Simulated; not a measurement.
# C₄H₁₀S: one molecule under many settings, part 2 of 2

Gaussian basis; the settings change from run to run. Earlier steps stand in the parts before.

**8. CCSD(T)/def2-mTZVPP**

Set apart from the defaults: a point charge of 2.00 e beside it, 4 DIIS vectors.

Contents of in.yaml:

```yaml
crystal:
  periodic: [false, false, false]
  atoms:
    - {symbol: C, position_ang: [-1.296159, 0.268501, 0.560322]}
    - {symbol: C, position_ang: [0.116084, 0.176958, 0.001653]}
    - {symbol: C, position_ang: [1.063372, -0.398631, 1.047164]}
    - {symbol: C, position_ang: [0.141302, -0.672674, -1.260240]}
    - {symbol: S, position_ang: [0.763100, 1.857667, -0.356449]}
    - {symbol: H, position_ang: [-1.322502, 0.886091, 1.459407]}
    - {symbol: H, position_ang: [-1.982268, 0.702681, -0.170692]}
    - {symbol: H, position_ang: [-1.664059, -0.731301, 0.814261]}
    - {symbol: H, position_ang: [1.068028, 0.209594, 1.954349]}
    - {symbol: H, position_ang: [2.085154, -0.457112, 0.665744]}
    - {symbol: H, position_ang: [0.741507, -1.408512, 1.315604]}
    - {symbol: H, position_ang: [-0.203014, -1.687704, -1.035317]}
    - {symbol: H, position_ang: [1.149832, -0.732224, -1.672288]}
    - {symbol: H, position_ang: [-0.515912, -0.258036, -2.028212]}
    - {symbol: H, position_ang: [-0.166367, 2.194002, -1.265804]}
basis:
  gaussian: {orbitals: def2-mTZVPP, point_charges: [{charge: 2.00, position_ang: [5.494, 0.369, -0.877]}]}
hamiltonian: {xc: {name: HF}}
correlation: {method: ccsd_t, diis_vectors: 4}
```

On the command line:

```sh
> dft run in.yaml --threads 4 --pin off --events-out ev --progress --plain --max-ram 10444MiB
```

What it wrote:

```text
Functional definition: HF
  name "HF"
  cite "Fock, Z. Phys. 61, 126 (1930) doi:10.1007/BF01340294"
  parent pbe
  exchange = exact_x
  correlation = 0
1426 factors; integrals over basis functions are off by at most 1.2e-3 eV
mean field evaluation 1: about -15096.1596 eV, gradient 3.4e1 eV
mean field evaluation 2: about -15096.1627 eV, gradient 3.4e1 eV
mean field evaluation 4: about -15099.5767 eV, gradient 4.4e0 eV
mean field evaluation 8: about -15099.6394 eV, gradient 1.8e-4 eV
mean field evaluation 16: about -15099.6396 eV, gradient 2.3e-1 eV
mean field -15099.63943638 eV, -554.9015143836 hartree, gradient 2.8e-6 eV, S^2 0.000000; 0 other end points of the search recorded, 0 dependent functions left out
9 core orbitals not correlated: weight in the atoms' cores, before any rotation towards them, 1.000 or more for the frozen orbitals, at most 0.000 for the correlated occupied ones
reference -15099.63943638 eV, -554.9015143836 hartree; 16, 16 occupied and 128, 128 virtual orbitals, 1426 factors
second order -20.74573880 eV of doubles, -0.00000000 eV of singles
cycle   1  -21.83327542 eV  change    -1.1e0 eV  update   9.4e-2
cycle   2  -22.42067479 eV  change   -5.9e-1 eV  update   2.7e-2
cycle   3  -22.50063102 eV  change   -8.0e-2 eV  update   9.4e-3
cycle   4  -22.50186175 eV  change   -1.2e-3 eV  update   2.2e-3
cycle   5  -22.50226938 eV  change   -4.1e-4 eV  update   6.2e-4
cycle   6  -22.50204767 eV  change    2.2e-4 eV  update   1.8e-4
cycle   7  -22.50218503 eV  change   -1.4e-4 eV  update   6.8e-5
cycle   8  -22.50222648 eV  change   -4.1e-5 eV  update   2.4e-5
cycle   9  -22.50225537 eV  change   -2.9e-5 eV  update   9.6e-6
cycle  10  -22.50226405 eV  change   -8.7e-6 eV  update   3.5e-6
perturbative correction -0.79003670 eV, -0.0290333131 hartree
Total energy: -15122.93173712 eV, -555.7574906478 hartree
```

Run time: 14 s. Hardware: 4 threads of Intel Xeon, shared host; peak memory 1.3 GiB.

T1 0.009.

**9. rPW86-PBE/def2-TZVPD**

Options: unrestricted orbitals, D4 dispersion.

in.yaml: that of step 8 with these lines changed.

```diff
@@ -19,4 +19,5 @@
 basis:
-  gaussian: {orbitals: def2-mTZVPP, point_charges: [{charge: 2.00, position_ang: [5.494, 0.369, -0.877]}]}
-hamiltonian: {xc: {name: HF}}
-correlation: {method: ccsd_t, diis_vectors: 4}
+  gaussian: {orbitals: def2-TZVPD}
+magnetization: {spin_polarized: true, initial_magnetization: 0}
+hamiltonian: {xc: {name: rPW86-PBE}, dispersion: d4}
+output: {forces: true}
```

Same command.

What it wrote:

```text
Functional definition: rPW86-PBE
  name "rPW86-PBE"
  cite "Murray, Lee & Langreth, J. Chem. Theory Comput. 5, 2754 (2009) doi:10.1021/ct900365q"
  cite "Perdew, Burke & Ernzerhof, Phys. Rev. Lett. 77, 3865 (1996) doi:10.1103/PhysRevLett.77.3865"
  parent pbe
  exchange = rpw86_x
  correlation = pbe_c
1499 factors; their error is unknown
mean field evaluation 1: about -15148.0712 eV, gradient 6.6e1 eV
mean field evaluation 2: about -15069.8416 eV, gradient 1.4e2 eV
mean field evaluation 4: about -15167.8143 eV, gradient 1.5e1 eV
mean field evaluation 8: about -15168.8310 eV, gradient 2.1e-1 eV
mean field evaluation 16: about -15168.7666 eV, gradient 1.3e-3 eV
mean field -15168.76662250 eV, -557.4418916176 hartree, gradient 1.5e-5 eV, S^2 0.000000; 0 other end points of the search recorded, 0 dependent functions left out
the calculation of the forces begins
reference -15168.76677966 eV, -557.4418973931 hartree; 25, 25 occupied and 259, 259 virtual orbitals, 1499 factors
Total energy: -15169.15616200 eV, -557.4562069301 hartree
Atom 0 at    -1.296159     0.268501     0.560322 Å, force    -0.219143     0.015203     0.087203 eV/Å
Atom 1 at     0.116084     0.176958     0.001653 Å, force    -0.065691    -0.134262     0.017542 eV/Å
Atom 2 at     1.063372    -0.398631     1.047164 Å, force     0.150412    -0.085505     0.162870 eV/Å
Atom 3 at     0.141302    -0.672674    -1.260240 Å, force     0.004854    -0.131453    -0.196241 eV/Å
Atom 4 at     0.763100     1.857667    -0.356449 Å, force     0.374656     0.478417     0.048786 eV/Å
Atom 5 at    -1.322502     0.886091     1.459407 Å, force    -0.027276     0.068189     0.113749 eV/Å
Atom 6 at    -1.982268     0.702681    -0.170692 Å, force    -0.100202     0.050010    -0.078142 eV/Å
Atom 7 at    -1.664059    -0.731301     0.814261 Å, force    -0.065047    -0.121029     0.039391 eV/Å
Atom 8 at     1.068028     0.209594     1.954349 Å, force     0.013423     0.056723     0.125066 eV/Å
Atom 9 at     2.085154    -0.457112     0.665744 Å, force     0.133443    -0.021770    -0.027088 eV/Å
Atom 10 at     0.741507    -1.408512     1.315604 Å, force    -0.024288    -0.125082     0.045640 eV/Å
Atom 11 at    -0.203014    -1.687704    -1.035317 Å, force    -0.041600    -0.136514     0.009486 eV/Å
Atom 12 at     1.149832    -0.732224    -1.672288 Å, force     0.115098    -0.025204    -0.066737 eV/Å
Atom 13 at    -0.515912    -0.258036    -2.028212 Å, force    -0.077819     0.035254    -0.106771 eV/Å
Atom 14 at    -0.166367     2.194002    -1.265804 Å, force    -0.170820     0.077022    -0.174754 eV/Å
Dipole moment:    -0.197317    -0.282480    -0.009925 e Å
```

It took 17 s on 4 threads of Intel Xeon, shared host; peak memory 0.65 GiB.

Largest force 0.610 eV/Å, dipole 1.66 D, ⟨S²⟩ 0.000.

**10. wB97X-V/def2-TZVPP**

in.yaml: that of step 9 with these lines changed.

```diff
@@ -19,5 +19,3 @@
 basis:
-  gaussian: {orbitals: def2-TZVPD}
-magnetization: {spin_polarized: true, initial_magnetization: 0}
-hamiltonian: {xc: {name: rPW86-PBE}, dispersion: d4}
-output: {forces: true}
+  gaussian: {orbitals: def2-TZVPP}
+hamiltonian: {xc: {name: wB97X-V}}
```

The command is unchanged.

What it wrote:

```text
Functional definition: wB97X-V
  name "wB97X-V"
  cite "Mardirossian & Head-Gordon, Phys. Chem. Chem. Phys. 16, 9904 (2014) doi:10.1039/C3CP54374A"
  cite "Becke, J. Chem. Phys. 107, 8554 (1997) doi:10.1063/1.475007"
  cite "Vydrov & Van Voorhis, J. Chem. Phys. 133, 244103 (2010) doi:10.1063/1.3521275"
  parameter omega = 0.3/bohr
  parameter cx = 0.167
  parameter cx1 = 0.603
  parameter cx2 = 1.194
  parameter css0 = 0.556
  parameter css1 = -0.257
  parameter cos0 = 1.219
  parameter cos1 = -1.850
  parameter b = 6.0
  parameter c = 0.01
  exchange = spin_sum(e_x_unif_sr(omega)*poly(b97_u_x, 1 - cx, cx1, cx2)) + cx*exact_x_sr(omega) + exact_x_lr(omega)
  correlation = spin_sum(e_c_pw_same_spin*poly(b97_u_same, css0, css1))
      + integral(e_c_pw_opposite_spin*poly(b97_u_opposite, cos0, cos1)) + vv10(b, c)
1601 factors; their error is unknown
410 factors; integrals over basis functions are off by at most 1.0e-5 eV
mean field evaluation 1: about -15140.9777 eV, gradient 4.8e1 eV
mean field evaluation 2: about -15143.4237 eV, gradient 3.5e1 eV
mean field evaluation 4: about -15146.2736 eV, gradient 2.0e0 eV
mean field evaluation 8: about -15146.2890 eV, gradient 8.3e-2 eV
mean field evaluation 16: about -15146.2646 eV, gradient 8.8e-5 eV
mean field -15146.26459341 eV, -556.6149573008 hartree, gradient 2.4e-5 eV, S^2 0.000000; 0 other end points of the search recorded, 0 dependent functions left out
reference -15146.26459132 eV, -556.6149572240 hartree; 25, 25 occupied and 281, 281 virtual orbitals, 1601 factors
Total energy: -15146.26459132 eV, -556.6149572240 hartree
```

Run time: 12 s. Hardware: 4 threads of Intel Xeon, shared host; peak memory 0.91 GiB.

**11. All runs side by side**

```
               level  charge  multiplicity               geometry  functions  energy (eV)   time
     wB97M-V/cc-pVTZ       0             1                relaxed        294   -15145.742   62 s
    B3LYP/cc-pVTZ-DK      -1             2                 shaken        294   -15179.391   14 s
        revPBE/6-31G       0             1                relaxed         69   -15142.232  1.6 s
       RPBE/def2-SVP       0             1                relaxed        124   -15140.891  1.7 s
      PBE0/6-31++G**       0             1                relaxed        159   -15137.843  3.7 s
  r2SCANh/cc-pVTZ-DK       0             3                relaxed        294   -15171.584   46 s
 CCSD(T)/def2-mTZVPP       0             1  relaxed, point charge        153   -15122.932   14 s
rPW86-PBE/def2-TZVPD       0             1                relaxed        284   -15169.156   17 s
  wB97X-V/def2-TZVPP       0             1                relaxed        306   -15146.265   12 s
```

**12. Outcome**

The summary covers parts 1 to 2.

| quantity | value |
| --- | --- |
| runs | 9 |
| quickest | revPBE/6-31G, 1.6 s |
| slowest | wB97M-V/cc-pVTZ, 62 s |
| spread of total energies, same state and geometry | 31.3 eV |
| dipole, same state and geometry | 1.51 to 2.06 D |

In words: Run time spans a factor of 39, from revPBE/6-31G to wB97M-V/cc-pVTZ. The jobs differ in tasks and options as well as level. The totals spread over 31 eV; they can't be compared across methods or bases. At the PBE0-D4/def2-TZVP geometry and in the same state, runs without warnings or point charges leave forces up to 2.05 eV/Å (revPBE/6-31G). At that geometry and state the dipole changes by 36 % between the lowest and highest value.
